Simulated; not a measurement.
# AlH₃O (triplet): one geometry, many settings at distance Al1–H4 along a hydrogen transfer = 1.475 Å

What do other methods and options give for AlH₃O (triplet) at this geometry, and how long do they take?

Program: an electronic-structure code, Gaussian basis. Level of theory: the settings change from run to run. These are calculated values, not measurements.

13 further runs of the same task are left out: 9 for a known fault of the program, 4 that didn't finish.

**1. The system**

The geometry derives from fragments relaxed apart (PBE0/def2-TZVP) and kept rigid, so it is no stationary point. A hydrogen atom is moved between rigid fragments.

5 atoms, charge 0, spin multiplicity 3.

Atoms are counted from 1 here; the program's logs count them from 0.

Bond lengths: Al1–H2 1.586 Å, Al1–H3 1.586 Å, Al1–H4 1.475 Å. Angles: H2–Al1–H3 120.0°, H2–Al1–H4 120.0°, H3–Al1–H4 120.0°.

**2. CCSD on UHF/6-31G**

in.yaml

```yaml
crystal:
  periodic: [false, false, false]
  atoms:
    - {symbol: Al, position_ang: [-1.152539, 0.000000, 0.000000]}
    - {symbol: H, position_ang: [-1.945463, 1.373384, 0.000000]}
    - {symbol: H, position_ang: [-1.945463, -1.373384, 0.000000]}
    - {symbol: H, position_ang: [0.322461, 0.000000, 0.000000]}
    - {symbol: O, position_ang: [2.168461, 0.000000, 0.000000]}
basis:
  gaussian: {orbitals: 6-31G}
magnetization: {spin_polarized: true, initial_magnetization: 2}
correlation: {method: ccsd, electrons: outside_noble_gas, diis_vectors: 4}
scf: {lower_state_search: off}
```

The run is started by

```bash
dft run in.yaml --threads 1 --pin off --events-out ev --progress --plain --max-ram 2393MiB
```

Standard output (excerpt; [...] marks lines left out):

```text
Functional definition: HF
  name "HF"
  cite "Fock, Z. Phys. 61, 126 (1930) doi:10.1007/BF01340294"
  parent pbe
[...]
309 factors; integrals over basis functions are off by at most 1.6e-4 eV
[...]
mean field -8662.83892774 eV, -318.3534587114 hartree, gradient 6.6e-6 eV, S^2 2.005969; 0 other end points of the search recorded, 0 dependent functions left out
6 core orbitals not correlated: weight in the atoms' cores, before any rotation towards them, 1.000 or more for the frozen orbitals, at most 0.000 for the correlated occupied ones
reference -8662.83892774 eV, -318.3534587114 hartree; 7, 5 occupied and 15, 17 virtual orbitals, 309 factors
second order -2.54836936 eV of doubles, -0.00000000 eV of singles
cycle   1  -3.01163235 eV  change   -4.6e-1 eV  update   5.5e-2
[...]
cycle  13  -3.25046431 eV  change   -3.6e-6 eV  update   4.6e-6
Total energy: -8666.08939205 eV, -318.4729110716 hartree
Checks for a lower state left out: stability, starts, cluster_reference, orbital_swaps, neighbouring_geometries, increment
```

It took 0.36 s on 1 thread of Arm Neoverse V1, shared host.

From the report: ⟨S²⟩ of the determinant 2.006 (pure triplet: 2.00); correlation -3.2505 eV; T1 0.014; largest double amplitude 0.06.

**3. CCSD on UHF/6-31G**

in.yaml, as its differences from that of step 2:

```diff
@@ -11,3 +11,3 @@
 magnetization: {spin_polarized: true, initial_magnetization: 2}
-correlation: {method: ccsd, electrons: outside_noble_gas, diis_vectors: 4}
-scf: {lower_state_search: off}
+correlation: {method: ccsd, electrons: outside_noble_gas}
+accuracy: high
```

The command is unchanged.

Standard output (excerpt; [...] marks lines left out):

```text
Functional definition: HF
  name "HF"
  cite "Fock, Z. Phys. 61, 126 (1930) doi:10.1007/BF01340294"
  parent pbe
[...]
571 factors; integrals over basis functions are off by at most 3.1e-9 eV
[...]
mean field -8662.83909817 eV, -318.3534649745 hartree, gradient 7.9e-8 eV, S^2 2.005969; 13 other end points of the search recorded, 0 dependent functions left out
determinant -8662.83909817 eV, -318.3534649745 hartree, with singles and doubles -8666.08880933 eV, -318.4728896570 hartree
determinant -8662.83303685 eV, -318.3532422251 hartree, with singles and doubles -8666.08359461 eV, -318.4726980193 hartree
determinant -8662.43115641 eV, -318.3384733913 hartree, with singles and doubles -8665.60418612 eV, -318.4550800823 hartree
determinant -8662.83909817 eV, -318.3534649745 hartree, with singles and doubles -8666.08961873 eV, -318.4729194017 hartree
determinant -8662.83303685 eV, -318.3532422251 hartree, with singles and doubles -8666.08416289 eV, -318.4727189034 hartree
determinant -8662.43115641 eV, -318.3384733913 hartree, with singles and doubles -8665.60459297 eV, -318.4550950339 hartree
6 core orbitals not correlated: weight in the atoms' cores, before any rotation towards them, 1.000 or more for the frozen orbitals, at most 0.000 for the correlated occupied ones
reference -8662.83909817 eV, -318.3534649745 hartree; 7, 5 occupied and 15, 17 virtual orbitals, 571 factors
second order -2.54842968 eV of doubles, -0.00000000 eV of singles
cycle   1  -3.25051741 eV  change    3.1e-6 eV  update   3.4e-6
[...]
cycle  14  -3.25051362 eV  change  -1.8e-10 eV  update  9.5e-10
Total energy: -8666.08961179 eV, -318.4729191469 hartree
```

Wall time 2.4 s (1 thread of Arm Neoverse V1, shared host).

From the report: ⟨S²⟩ of the determinant 2.006 (pure triplet: 2.00); correlation -3.2505 eV; T1 0.014; largest double amplitude 0.06.

**4. CASSCF(2,4)/cc-pVDZ**

in.yaml, as its differences from that of step 3:

```diff
@@ -9,5 +9,6 @@
 basis:
-  gaussian: {orbitals: 6-31G}
-magnetization: {spin_polarized: true, initial_magnetization: 2}
-correlation: {method: ccsd, electrons: outside_noble_gas}
+  gaussian: {orbitals: cc-pVDZ}
+magnetization: {spin_polarized: false, initial_magnetization: 2}
+correlation: {active_space: {window: {electrons: 2, orbitals: 4}}}
 accuracy: high
+output: {forces: true}
```

The command is unchanged.

Standard output (excerpt; [...] marks lines left out):

```text
Functional definition: HF
  name "HF"
  cite "Fock, Z. Phys. 61, 126 (1930) doi:10.1007/BF01340294"
  parent pbe
[...]
951 factors; integrals over basis functions are off by at most 3.3e-9 eV
[...]
mean field -8664.20794715 eV, -318.4037692468 hartree, gradient 4.3e-8 eV, S^2 2.000000; 17 other end points of the search recorded, 0 dependent functions left out
reference -8664.20794715 eV, -318.4037692468 hartree; 13, 11 occupied and 34, 36 virtual orbitals, 951 factors
state -8664.32100822 eV, -318.4079241645 hartree
[...]
Total energy: -8664.32100822 eV, -318.4079241645 hartree
Atom 0 at    -1.152539     0.000000     0.000000 Å, force    -1.916256     0.000000    -0.000000 eV/Å
Atom 1 at    -1.945463     1.373384     0.000000 Å, force    -0.045510     0.021246    -0.000000 eV/Å
Atom 2 at    -1.945463    -1.373384     0.000000 Å, force    -0.045510    -0.021246     0.000000 eV/Å
Atom 3 at     0.322461     0.000000     0.000000 Å, force     0.958522     0.000000    -0.000000 eV/Å
Atom 4 at     2.168461     0.000000     0.000000 Å, force     1.048753    -0.000000     0.000000 eV/Å
Dipole moment:     0.030404     0.000000    -0.000000 e Å
```

Wall time 12 s (1 thread of Arm Neoverse V1, shared host).

From the report: 16 determinants; active occupations 1.00, 1.00, 0.00, 0.00.

**5. CCSD/6-31++G****

in.yaml, as its differences from that of step 4:

```diff
@@ -9,6 +9,6 @@
 basis:
-  gaussian: {orbitals: cc-pVDZ}
+  gaussian: {orbitals: "6-31++G**", fitting: {mean_field: def2-universal-jkfit}}
 magnetization: {spin_polarized: false, initial_magnetization: 2}
-correlation: {active_space: {window: {electrons: 2, orbitals: 4}}}
-accuracy: high
-output: {forces: true}
+hamiltonian: {xc: {name: B3LYP}, pseudopotentials: {relativity: scalar}}
+correlation: {method: ccsd, electrons: outside_noble_gas, diis_vectors: 4}
+scf: {lower_state_search: light}
```

Launched as before.

Standard output (excerpt; [...] marks lines left out):

```text
Functional definition: B3LYP
  name "B3LYP"
  cite "Stephens, Devlin, Chabalowski & Frisch, J. Phys. Chem. 98, 11623 (1994) doi:10.1021/j100096a001"
  cite "Becke, Phys. Rev. A 38, 3098 (1988) doi:10.1103/PhysRevA.38.3098"
  cite "Lee, Yang & Parr, Phys. Rev. B 37, 785 (1988) doi:10.1103/PhysRevB.37.785"
  cite "Vosko, Wilk & Nusair, Can. J. Phys. 58, 1200 (1980) doi:10.1139/p80-159"
[...]
259 factors; integrals over basis functions are off by at most 3.8e-1 eV
[...]
mean field -8700.00040244 eV, -319.7191177176 hartree, gradient 8.0e-9 eV, S^2 2.000000; 4 other end points of the search recorded, 0 dependent functions left out
[...]
6 core orbitals not correlated: weight in the atoms' cores, before any rotation towards them, 1.000 or more for the frozen orbitals, at most 0.000 for the correlated occupied ones
reference -8675.20562242 eV, -318.8079263584 hartree; 7, 5 occupied and 47, 49 virtual orbitals, 259 factors
second order -5.29618074 eV of doubles, -0.47276943 eV of singles
cycle   1  -6.26820253 eV  change   -4.9e-1 eV  update   5.9e-2
[...]
cycle  12  -6.54448305 eV  change    1.3e-8 eV  update   1.0e-5
Total energy: -8681.75010547 eV, -319.0484316746 hartree
Relativity: scalar
```

Run time: 12 s. Hardware: 1 thread of Arm Neoverse V1, shared host.

From the report: correlation -6.5445 eV; T1 0.030; largest double amplitude 0.04. The orbitals are Kohn-Sham ones, so correlation energy and T1 don't compare with those on Hartree-Fock orbitals.

**6. All runs side by side**

Where basis and cores are those of an earlier UCCSDT(Q)/cc-pVDZ run (-8670.4991 eV), and the state is the same kind, the miss against it is given.

```
                                             level         correlated  functions  energy (eV)  from UCCSDT(Q) (meV)    time
                                 CCSD on UHF/6-31G  outside noble gas         28   -8666.0894                        0.36 s
                                 CCSD on UHF/6-31G  outside noble gas         28   -8666.0896                         2.4 s
                               CASSCF(2,4)/cc-pVDZ                            47   -8664.3210                6178.1    12 s
CCSD/6-31++G** (on B3LYP orbitals, relativity set)  outside noble gas         60   -8681.7501                          12 s
```

**7. Summary of results**

| quantity | value |
| --- | --- |
| runs | 4 |
| quickest | CCSD on UHF/6-31G, 0.36 s |
| slowest | CASSCF(2,4)/cc-pVDZ, 12 s |

**Reading.** Total energies in different bases, with other cores or another treatment of relativity can't be set against each other. CASSCF(2,4)/cc-pVDZ took 35 times as long as CCSD on UHF/6-31G; the jobs differ in more than the method. Hartree-Fock, CASSCF and CASCI lack dynamic correlation by design.
